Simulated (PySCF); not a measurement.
# CHCl₂F: NMR shifts at several levels of theory, part 1 of 2

Aim: compute the NMR shifts of CHCl₂F (`FC(Cl)Cl`) at several levels, and see how far they spread and what each costs.

The runs use PySCF 2.14.0, with density-fitted response routines of our own; the level of theory stands in each step. All values are computed, except where a source is named. Atoms are numbered from 0 throughout.

**What was measured.**

From G. Saielli, R. Bini, A. Bagno, Computational 19F NMR. 2. Organic compounds, RSC Adv. 2014, ESI (exp. from Berger-Braun-Kalinowski 1994 and Everett 1995): ¹⁹F shift of F0 against CFCl3 (phase not stated) -80.8 ppm.

The results are compared with them further down.

### 1 The molecule as given

5 atoms, charge 0, multiplicity 1; geometry from: MMFF94s.

Bonds of the start (Å): F0–C1 1.36, C1–Cl2 1.77, C1–Cl3 1.77, C1–H4 1.09.

### 2 Relaxing the molecule at PBE0-D3(BJ)/def2-SVP

What the job is given:

```
{"job": {"xc": "PBE0", "basis": "def2-SVP", "d3": "d3bj", "grid": 1, "kind": "geom"}, "charge": 0, "multiplicity": 1}
F     -0.059153     1.177455    -0.748095
C     -0.007288     0.095753     0.071659
Cl     1.512404    -0.767681    -0.188254
Cl    -1.397740    -0.948456    -0.242676
H     -0.048223     0.442929     1.107366
```

Launch:

```console
$ OMP_NUM_THREADS=1 python probes_run.py task.json out
```

This one command runs all jobs of the session in turn.

What it wrote:

```text
step   0  E = -1058.10059839  max force = 0.015333
step   1  E = -1058.08779565  max force = 0.060853
step   2  E = -1058.09690753  max force = 0.042727
step   3  E = -1058.10047457  max force = 0.011488
step   4  E = -1058.10107192  max force = 0.004365
step   5  E = -1058.10111794  max force = 0.000937
step   6  E = -1058.10112323  max force = 0.000190
optimisation converged
```

It took 9.9 s on 1 thread, shared host.

Relaxation path: (the energy doesn't fall at every step)

```csv
step,energy from step 0 (eV),largest force component (eV/Å)
0,0.0000,0.7885
1,0.3484,3.1292
2,0.1004,2.1971
3,0.0034,0.5907
4,-0.0129,0.2245
5,-0.0141,0.0482
6,-0.0143,0.0098
```

Distances of close pairs at the start and the end, largest changes first:

```csv
bond,before (Å),after (Å),change (Å)
F0–C1,1.358,1.333,-0.026
C1–H4,1.093,1.098,+0.005
C1–Cl2,1.767,1.766,-0.001
C1–Cl3,1.767,1.766,-0.001
```

The next job starts from the end point, and lists it.

```csv
at the end point,value
point group (found at 0.08 Å tolerance),Cs
"rotational constants (GHz, main isotopes)","7.014, 3.282, 2.339"
dipole moment (D),1.31
```

### 3 Nuclear shieldings: WP04/pcSseg-2

What the job is given:

```
{"job": {"kind": "nmr", "xc": "WP04", "basis": "pcSseg-2", "pop": false}, "charge": 0, "multiplicity": 1}
F      0.041802    -1.298461     0.475317
C     -0.001481    -0.014805     0.120452
Cl    -1.459386     0.291951    -0.827830
Cl     1.457406     0.401933    -0.783838
H     -0.038297     0.619375     1.015899
```

Method: GIAO WP04/pcSseg-2 NMR shielding, non-relativistic, gas phase.

What it wrote:

```text
coarse grid: 6040 points
cycle   1  E = -1069.8864148961  dE =  4.681e-01  |g| = 8.843e-01  |ddm| = 1.602e+00
cycle   2  E = -1069.6349762211  dE =  2.514e-01  |g| = 1.521e+00  |ddm| = 1.082e+00
cycle   3  E = -1070.0029040441  dE = -3.679e-01  |g| = 1.515e-01  |ddm| = 6.997e-01
cycle   4  E = -1070.0072380906  dE = -4.334e-03  |g| = 3.115e-02  |ddm| = 1.269e-01
cycle   5  E = -1070.0074071907  dE = -1.691e-04  |g| = 1.209e-02  |ddm| = 2.772e-02
cycle   6  E = -1070.0074324307  dE = -2.524e-05  |g| = 3.384e-03  |ddm| = 8.822e-03
cycle   7  E = -1070.0074347227  dE = -2.292e-06  |g| = 9.216e-04  |ddm| = 2.365e-03
final grid: 51680 points
cycle   8  E = -1070.0106160770  dE = -5.969e-05  |g| = 5.266e-03  |ddm| = 2.111e-02
cycle   9  E = -1070.0106095008  dE =  6.576e-06  |g| = 7.837e-03  |ddm| = 4.771e-03
cycle  10  E = -1070.0106198312  dE = -1.033e-05  |g| = 1.033e-03  |ddm| = 3.583e-03
cycle  11  E = -1070.0106199913  dE = -1.601e-07  |g| = 2.364e-04  |ddm| = 7.256e-04
cycle  12  E = -1070.0106200003  dE = -9.021e-09  |g| = 1.222e-04  |ddm| = 2.300e-04
cycle  13  E = -1070.0106200033  dE = -3.045e-09  |g| = 1.712e-05  |ddm| = 7.107e-05
cycle  14  E = -1070.0106200034  dE = -5.457e-11  |g| = 2.531e-06  |ddm| = 1.017e-05
converged SCF energy = -1070.0106200034

GIAO shielding tensors (ppm)
atom      isotropic    diamagn.    paramagn.     s11        s22        s33       span
  0 F      262.737     470.170    -207.433    168.587    308.534    311.090    142.503
  1 C       41.927     237.810    -195.883      2.090     52.778     70.913     68.823
  2 Cl     535.109    1149.830    -614.721    192.957    413.015    999.355    806.399
  3 Cl     534.828    1149.831    -615.004    192.366    412.639    999.478    807.113
  4 H       24.178      27.340      -3.161     21.046     23.983     27.506      6.460
```

It took 10 s on 1 thread, shared host.

The references, computed at this level on geometries of the same kind, shield at (ppm): ¹H TMS 31.61, ¹³C TMS 172.1, ¹⁹F CFCl3 177.3, ³⁵Cl HCl 900. Their shielding less the atom's gives the shift. The references are single molecules in the gas phase, so shifts against H2O, NH3, PH3, H3PO4 or CFCl3 are not on the usual liquid scales and can be off by tens of ppm. Atoms listed in one row are averaged.

```csv
atoms,environment,σ (ppm),δ (ppm),measured
C1,sp3 CH bonded to 2 Cl and F,41.9,130.2,–
H4,hydrogen on an sp3 CH bonded to 2 Cl and F,24.18,7.43,–
F0,fluorine on an sp3 carbon,262.7,-85.4,-80.8
"Cl2, Cl3",chlorine bonded to C,535,366,–
```

Measured values: G. Saielli, R. Bini, A. Bagno, Computational 19F NMR. 2. Organic compounds, RSC Adv. 2014, ESI (exp. from Berger-Braun-Kalinowski 1994 and Everett 1995), against CFCl3.

### 4 Shielding tensors: B97-2/pcSseg-2

What the job is given:

```
{"job": {"kind": "nmr", "xc": "B97-2", "basis": "pcSseg-2", "pop": false}, "charge": 0, "multiplicity": 1}
F      0.041802    -1.298461     0.475317
C     -0.001481    -0.014805     0.120452
Cl    -1.459386     0.291951    -0.827830
Cl     1.457406     0.401933    -0.783838
H     -0.038297     0.619375     1.015899
```

Level: GIAO B97-2/pcSseg-2 NMR shielding, non-relativistic, gas phase.

What it wrote:

```text
coarse grid: 6040 points
cycle   1  E = -1058.9969447425  dE =  4.882e-01  |g| = 6.436e-01  |ddm| = 1.567e+00
cycle   2  E = -1058.8577589653  dE =  1.392e-01  |g| = 1.104e+00  |ddm| = 8.416e-01
cycle   3  E = -1059.0769321713  dE = -2.192e-01  |g| = 4.670e-02  |ddm| = 5.349e-01
cycle   4  E = -1059.0772701646  dE = -3.380e-04  |g| = 2.417e-02  |ddm| = 5.463e-02
cycle   5  E = -1059.0773858127  dE = -1.156e-04  |g| = 3.378e-03  |ddm| = 1.985e-02
cycle   6  E = -1059.0773867336  dE = -9.209e-07  |g| = 2.455e-03  |ddm| = 3.062e-03
final grid: 51680 points
cycle   7  E = -1059.0699821951  dE = -4.970e-05  |g| = 1.094e-02  |ddm| = 2.374e-02
cycle   8  E = -1059.0699752074  dE =  6.988e-06  |g| = 1.179e-02  |ddm| = 9.100e-03
cycle   9  E = -1059.0699931161  dE = -1.791e-05  |g| = 2.547e-03  |ddm| = 5.370e-03
cycle  10  E = -1059.0699940060  dE = -8.899e-07  |g| = 2.454e-04  |ddm| = 1.266e-03
cycle  11  E = -1059.0699940185  dE = -1.251e-08  |g| = 5.330e-05  |ddm| = 2.270e-04
cycle  12  E = -1059.0699940189  dE = -4.102e-10  |g| = 2.783e-05  |ddm| = 5.376e-05
converged SCF energy = -1059.0699940189

GIAO shielding tensors (ppm)
atom      isotropic    diamagn.    paramagn.     s11        s22        s33       span
  0 F      264.531     467.803    -203.273    171.491    302.786    319.315    147.824
  1 C       61.956     236.759    -174.802     25.256     69.854     90.759     65.504
  2 Cl     585.605    1146.284    -560.679    272.810    489.373    994.631    721.821
  3 Cl     585.336    1146.285    -560.949    272.237    489.022    994.749    722.511
  4 H       23.836      27.221      -3.385     20.468     23.510     27.531      7.063
```

It took 9.9 s on 1 thread, shared host.

In short: δ C1 121.5, F0 -87.1, Cl2 351, H4 7.52 ppm (means over like atoms).

### 5 Shielding tensors: BHandHLYP/pcSseg-2

What the job is given:

```
{"job": {"kind": "nmr", "xc": "BHandHLYP", "basis": "pcSseg-2", "pop": false}, "charge": 0, "multiplicity": 1}
F      0.041802    -1.298461     0.475317
C     -0.001481    -0.014805     0.120452
Cl    -1.459386     0.291951    -0.827830
Cl     1.457406     0.401933    -0.783838
H     -0.038297     0.619375     1.015899
```

With the program's defaults for keys left out, this is: GIAO BHandHLYP/pcSseg-2 NMR shielding, non-relativistic, gas phase.

What it wrote:

```text
coarse grid: 6040 points
cycle   1  E = -1058.8693599652  dE =  5.537e-01  |g| = 7.001e-01  |ddm| = 1.526e+00
cycle   2  E = -1058.8178865804  dE =  5.147e-02  |g| = 9.242e-01  |ddm| = 8.056e-01
cycle   3  E = -1058.9753699023  dE = -1.575e-01  |g| = 3.021e-02  |ddm| = 4.502e-01
cycle   4  E = -1058.9756419617  dE = -2.721e-04  |g| = 1.093e-02  |ddm| = 3.281e-02
cycle   5  E = -1058.9756764225  dE = -3.446e-05  |g| = 4.040e-03  |ddm| = 1.366e-02
cycle   6  E = -1058.9756800888  dE = -3.666e-06  |g| = 9.705e-04  |ddm| = 3.785e-03
final grid: 51680 points
cycle   7  E = -1058.9765252663  dE = -1.412e-05  |g| = 2.179e-03  |ddm| = 1.034e-02
cycle   8  E = -1058.9765252704  dE = -4.108e-09  |g| = 2.235e-03  |ddm| = 1.713e-03
cycle   9  E = -1058.9765259627  dE = -6.924e-07  |g| = 2.119e-04  |ddm| = 8.318e-04
cycle  10  E = -1058.9765259704  dE = -7.649e-09  |g| = 8.175e-05  |ddm| = 1.873e-04
cycle  11  E = -1058.9765259717  dE = -1.341e-09  |g| = 1.642e-05  |ddm| = 7.154e-05
cycle  12  E = -1058.9765259718  dE = -7.503e-11  |g| = 9.984e-06  |ddm| = 1.819e-05
converged SCF energy = -1058.9765259718

GIAO shielding tensors (ppm)
atom      isotropic    diamagn.    paramagn.     s11        s22        s33       span
  0 F      283.124     467.709    -184.585    192.334    322.192    334.845    142.511
  1 C       67.552     234.369    -166.818     33.033     74.011     95.611     62.578
  2 Cl     592.256    1145.804    -553.548    272.297    493.644   1010.826    738.529
  3 Cl     591.990    1145.805    -553.815    271.740    493.301   1010.930    739.190
  4 H       24.222      27.263      -3.041     20.799     23.757     28.111      7.312
```

Wall time 9.4 s (1 thread, shared host).

This run: δ C1 116.7, F0 -81.1, Cl2 343, H4 7.23 ppm (means over like atoms).

### 6 NMR shieldings: CAM-B3LYP/pcSseg-2

What the job is given:

```
{"job": {"kind": "nmr", "xc": "CAM-B3LYP", "basis": "pcSseg-2", "pop": false}, "charge": 0, "multiplicity": 1}
F      0.041802    -1.298461     0.475317
C     -0.001481    -0.014805     0.120452
Cl    -1.459386     0.291951    -0.827830
Cl     1.457406     0.401933    -0.783838
H     -0.038297     0.619375     1.015899
```

With the program's defaults for keys left out, this is: GIAO CAM-B3LYP/pcSseg-2 NMR shielding, non-relativistic, gas phase.

What it wrote:

```text
coarse grid: 6040 points
cycle   1  E = -1058.9149743991  dE =  5.399e-01  |g| = 7.385e-01  |ddm| = 1.522e+00
cycle   2  E = -1058.8275631069  dE =  8.741e-02  |g| = 1.073e+00  |ddm| = 8.751e-01
cycle   3  E = -1059.0313116245  dE = -2.037e-01  |g| = 3.786e-02  |ddm| = 4.810e-01
cycle   4  E = -1059.0315959979  dE = -2.844e-04  |g| = 2.384e-02  |ddm| = 4.100e-02
cycle   5  E = -1059.0316878629  dE = -9.187e-05  |g| = 7.818e-03  |ddm| = 1.544e-02
cycle   6  E = -1059.0317012600  dE = -1.340e-05  |g| = 1.708e-03  |ddm| = 7.303e-03
cycle   7  E = -1059.0317021504  dE = -8.904e-07  |g| = 4.558e-04  |ddm| = 1.896e-03
final grid: 51680 points
cycle   8  E = -1059.0325326057  dE = -2.546e-05  |g| = 2.564e-03  |ddm| = 1.240e-02
cycle   9  E = -1059.0325322634  dE =  3.423e-07  |g| = 2.802e-03  |ddm| = 2.266e-03
cycle  10  E = -1059.0325336351  dE = -1.372e-06  |g| = 3.355e-04  |ddm| = 1.369e-03
cycle  11  E = -1059.0325336518  dE = -1.672e-08  |g| = 8.382e-05  |ddm| = 1.940e-04
cycle  12  E = -1059.0325336529  dE = -1.136e-09  |g| = 3.628e-05  |ddm| = 6.702e-05
cycle  13  E = -1059.0325336531  dE = -2.158e-10  |g| = 9.617e-06  |ddm| = 2.704e-05
converged SCF energy = -1059.0325336531

GIAO shielding tensors (ppm)
atom      isotropic    diamagn.    paramagn.     s11        s22        s33       span
  0 F      270.388     467.792    -197.404    179.348    304.835    326.982    147.634
  1 C       60.622     234.830    -174.208     23.095     66.811     91.960     68.865
  2 Cl     563.836    1145.975    -582.139    231.542    461.283    998.683    767.141
  3 Cl     563.544    1145.976    -582.432    230.929    460.902    998.801    767.871
  4 H       23.956      27.400      -3.444     20.629     23.577     27.661      7.032
```

Wall time 14 s (1 thread, shared host).

In short: δ C1 121.9, F0 -84.4, Cl2 371, H4 7.38 ppm (means over like atoms).

### 7 Shielding tensors: wB97X-D/pcSseg-2

What the job is given:

```
{"job": {"kind": "nmr", "xc": "wB97X-D", "basis": "pcSseg-2", "pop": false}, "charge": 0, "multiplicity": 1}
F      0.041802    -1.298461     0.475317
C     -0.001481    -0.014805     0.120452
Cl    -1.459386     0.291951    -0.827830
Cl     1.457406     0.401933    -0.783838
H     -0.038297     0.619375     1.015899
```

Level: GIAO wB97X-D/pcSseg-2 NMR shielding, non-relativistic, gas phase.

What it wrote:

```text
coarse grid: 6040 points
cycle   1  E = -1058.8556438711  dE =  5.474e-01  |g| = 7.589e-01  |ddm| = 1.528e+00
cycle   2  E = -1058.8068341701  dE =  4.881e-02  |g| = 9.957e-01  |ddm| = 8.543e-01
cycle   3  E = -1058.9821565940  dE = -1.753e-01  |g| = 3.978e-02  |ddm| = 4.400e-01
cycle   4  E = -1058.9825051362  dE = -3.485e-04  |g| = 2.444e-02  |ddm| = 4.270e-02
cycle   5  E = -1058.9826093397  dE = -1.042e-04  |g| = 8.037e-03  |ddm| = 1.612e-02
cycle   6  E = -1058.9826260287  dE = -1.669e-05  |g| = 1.488e-03  |ddm| = 8.661e-03
cycle   7  E = -1058.9826271300  dE = -1.101e-06  |g| = 5.178e-04  |ddm| = 2.457e-03
final grid: 51680 points
cycle   8  E = -1058.9995075617  dE = -1.385e-04  |g| = 7.779e-03  |ddm| = 2.675e-02
cycle   9  E = -1058.9995062939  dE =  1.268e-06  |g| = 8.312e-03  |ddm| = 6.654e-03
cycle  10  E = -1058.9995164069  dE = -1.011e-05  |g| = 6.989e-04  |ddm| = 3.198e-03
cycle  11  E = -1058.9995164930  dE = -8.615e-08  |g| = 2.139e-04  |ddm| = 5.472e-04
cycle  12  E = -1058.9995165017  dE = -8.645e-09  |g| = 5.263e-05  |ddm| = 1.917e-04
cycle  13  E = -1058.9995165025  dE = -7.792e-10  |g| = 2.207e-05  |ddm| = 6.812e-05
converged SCF energy = -1058.9995165025

GIAO shielding tensors (ppm)
atom      isotropic    diamagn.    paramagn.     s11        s22        s33       span
  0 F      272.070     466.842    -194.772    180.827    306.906    328.476    147.649
  1 C       63.646     236.955    -173.309     26.636     70.201     94.101     67.466
  2 Cl     581.942    1145.984    -564.042    259.193    485.109   1001.524    742.331
  3 Cl     581.623    1145.987    -564.363    258.541    484.673   1001.656    743.115
  4 H       24.030      27.235      -3.205     20.694     23.646     27.750      7.055
```

Wall time 15 s (1 thread, shared host).

In short: δ C1 120.8, F0 -85.6, Cl2 354, H4 7.33 ppm (means over like atoms).

### 8 Shielding tensors: LC-wPBE/pcSseg-2

What the job is given:

```
{"job": {"kind": "nmr", "xc": "LC-wPBE", "basis": "pcSseg-2", "pop": false}, "charge": 0, "multiplicity": 1}
F      0.041802    -1.298461     0.475317
C     -0.001481    -0.014805     0.120452
Cl    -1.459386     0.291951    -0.827830
Cl     1.457406     0.401933    -0.783838
H     -0.038297     0.619375     1.015899
```

Level: GIAO LC-wPBE/pcSseg-2 NMR shielding, non-relativistic, gas phase.

What it wrote:

```text
coarse grid: 6040 points
cycle   1  E = -1058.5438904783  dE =  5.817e-01  |g| = 8.145e-01  |ddm| = 1.526e+00
cycle   2  E = -1058.5264164267  dE =  1.747e-02  |g| = 9.834e-01  |ddm| = 8.594e-01
cycle   3  E = -1058.6934493857  dE = -1.670e-01  |g| = 5.375e-02  |ddm| = 4.152e-01
cycle   4  E = -1058.6940994052  dE = -6.500e-04  |g| = 3.550e-02  |ddm| = 5.621e-02
cycle   5  E = -1058.6943317198  dE = -2.323e-04  |g| = 8.487e-03  |ddm| = 2.129e-02
cycle   6  E = -1058.6943629475  dE = -3.123e-05  |g| = 1.574e-03  |ddm| = 1.366e-02
cycle   7  E = -1058.6943653040  dE = -2.356e-06  |g| = 4.451e-04  |ddm| = 4.403e-03
final grid: 51680 points
cycle   8  E = -1058.7180069819  dE = -1.075e-04  |g| = 8.771e-03  |ddm| = 2.075e-02
cycle   9  E = -1058.7180062811  dE =  7.009e-07  |g| = 8.203e-03  |ddm| = 5.113e-03
cycle  10  E = -1058.7180146839  dE = -8.403e-06  |g| = 1.058e-03  |ddm| = 2.798e-03
cycle  11  E = -1058.7180148102  dE = -1.263e-07  |g| = 1.084e-04  |ddm| = 3.584e-04
cycle  12  E = -1058.7180148128  dE = -2.570e-09  |g| = 3.269e-05  |ddm| = 9.971e-05
cycle  13  E = -1058.7180148131  dE = -3.138e-10  |g| = 1.320e-05  |ddm| = 3.531e-05
converged SCF energy = -1058.7180148131

GIAO shielding tensors (ppm)
atom      isotropic    diamagn.    paramagn.     s11        s22        s33       span
  0 F      286.253     466.639    -180.386    199.893    314.583    344.283    144.389
  1 C       69.474     236.340    -166.866     32.056     73.069    103.297     71.241
  2 Cl     599.607    1145.724    -546.118    280.122    507.469   1011.229    731.107
  3 Cl     599.325    1145.726    -546.400    279.522    507.113   1011.340    731.818
  4 H       24.173      27.605      -3.432     20.807     23.640     28.072      7.266
```

Run time: 16 s. Hardware: 1 thread, shared host.

This run: δ C1 118.8, F0 -82.6, Cl2 345, H4 7.14 ppm (means over like atoms).

### 9 Shielding tensors: PBE0/STO-3G

What the job is given:

```
{"job": {"kind": "nmr", "xc": "PBE0", "basis": "STO-3G", "pop": true}, "charge": 0, "multiplicity": 1}
F      0.041802    -1.298461     0.475317
C     -0.001481    -0.014805     0.120452
Cl    -1.459386     0.291951    -0.827830
Cl     1.457406     0.401933    -0.783838
H     -0.038297     0.619375     1.015899
```

With the program's defaults for keys left out, this is: GIAO PBE0/STO-3G NMR shielding, non-relativistic, gas phase.

What it wrote:

```text
coarse grid: 6040 points
cycle   1  E = -1046.5147343125  dE = -6.517e-03  |g| = 6.381e-01  |ddm| = 2.948e+00
cycle   2  E = -1046.4400521194  dE =  7.468e-02  |g| = 8.593e-01  |ddm| = 2.002e+00
cycle   3  E = -1046.6586046097  dE = -2.186e-01  |g| = 2.672e-02  |ddm| = 1.109e+00
cycle   4  E = -1046.6588630867  dE = -2.585e-04  |g| = 1.351e-02  |ddm| = 8.350e-02
cycle   5  E = -1046.6589446915  dE = -8.160e-05  |g| = 8.089e-04  |ddm| = 2.893e-02
cycle   6  E = -1046.6589449786  dE = -2.871e-07  |g| = 9.306e-05  |ddm| = 1.721e-03
final grid: 51680 points
cycle   7  E = -1046.6069057389  dE = -9.107e-07  |g| = 3.239e-03  |ddm| = 8.889e-03
cycle   8  E = -1046.6069044936  dE =  1.245e-06  |g| = 3.831e-03  |ddm| = 9.099e-03
cycle   9  E = -1046.6069089486  dE = -4.455e-06  |g| = 6.173e-05  |ddm| = 4.961e-03
cycle  10  E = -1046.6069089501  dE = -1.538e-09  |g| = 2.256e-05  |ddm| = 1.702e-04
cycle  11  E = -1046.6069089503  dE = -2.269e-10  |g| = 1.835e-06  |ddm| = 4.759e-05
converged SCF energy = -1046.6069089503

GIAO shielding tensors (ppm)
atom      isotropic    diamagn.    paramagn.     s11        s22        s33       span
  0 F      360.678     451.496     -90.817    256.076    384.571    441.388    185.313
  1 C      138.037     248.566    -110.530     97.356    147.035    169.718     72.362
  2 Cl     906.349    1126.258    -219.909    776.723    871.574   1070.748    294.025
  3 Cl     906.165    1126.260    -220.096    776.378    871.284   1070.832    294.454
  4 H       27.368      28.608      -1.240     22.492     26.456     33.156     10.664
```

It took 1.4 s on 1 thread, shared host.

Key values: δ C1 96.7, F0 -56.3, Cl2 120, H4 5.24 ppm (means over like atoms).

### 10 Nuclear shieldings: PBE0/6-31G

What the job is given:

```
{"job": {"kind": "nmr", "xc": "PBE0", "basis": "6-31G", "pop": true}, "charge": 0, "multiplicity": 1}
F      0.041802    -1.298461     0.475317
C     -0.001481    -0.014805     0.120452
Cl    -1.459386     0.291951    -0.827830
Cl     1.457406     0.401933    -0.783838
H     -0.038297     0.619375     1.015899
```

Method: GIAO PBE0/6-31G NMR shielding, non-relativistic, gas phase.

What it wrote:

```text
coarse grid: 6040 points
cycle   1  E = -1058.2876539800  dE =  6.213e-01  |g| = 6.501e-01  |ddm| = 2.327e+00
cycle   2  E = -1058.1478736251  dE =  1.398e-01  |g| = 1.073e+00  |ddm| = 1.604e+00
cycle   3  E = -1058.3968141118  dE = -2.489e-01  |g| = 3.077e-02  |ddm| = 8.666e-01
cycle   4  E = -1058.3970459555  dE = -2.318e-04  |g| = 1.332e-02  |ddm| = 6.194e-02
cycle   5  E = -1058.3970855504  dE = -3.959e-05  |g| = 4.610e-03  |ddm| = 2.011e-02
cycle   6  E = -1058.3970900138  dE = -4.463e-06  |g| = 4.859e-04  |ddm| = 4.498e-03
final grid: 51680 points
cycle   7  E = -1058.3733312762  dE = -4.777e-06  |g| = 4.953e-03  |ddm| = 1.121e-02
cycle   8  E = -1058.3733266593  dE =  4.617e-06  |g| = 7.144e-03  |ddm| = 9.084e-03
cycle   9  E = -1058.3733365728  dE = -9.914e-06  |g| = 3.789e-04  |ddm| = 5.063e-03
cycle  10  E = -1058.3733366101  dE = -3.728e-08  |g| = 2.700e-05  |ddm| = 5.406e-04
cycle  11  E = -1058.3733366101  dE =  1.069e-11  |g| = 2.434e-05  |ddm| = 5.891e-05
converged SCF energy = -1058.3733366101

GIAO shielding tensors (ppm)
atom      isotropic    diamagn.    paramagn.     s11        s22        s33       span
  0 F      265.069     473.046    -207.976    168.845    301.050    325.313    156.469
  1 C       84.367     251.122    -166.755     44.531     92.723    115.847     71.317
  2 Cl     603.321    1144.141    -540.819    284.804    528.006    997.154    712.350
  3 Cl     603.020    1144.143    -541.123    284.173    527.599    997.289    713.116
  4 H       25.227      28.444      -3.217     21.712     24.445     29.525      7.813
```

It took 3.2 s on 1 thread, shared host.

This run: δ C1 115.2, F0 -87.7, Cl2 328, H4 7.38 ppm (means over like atoms).

(Continued in part 2 of 2.)
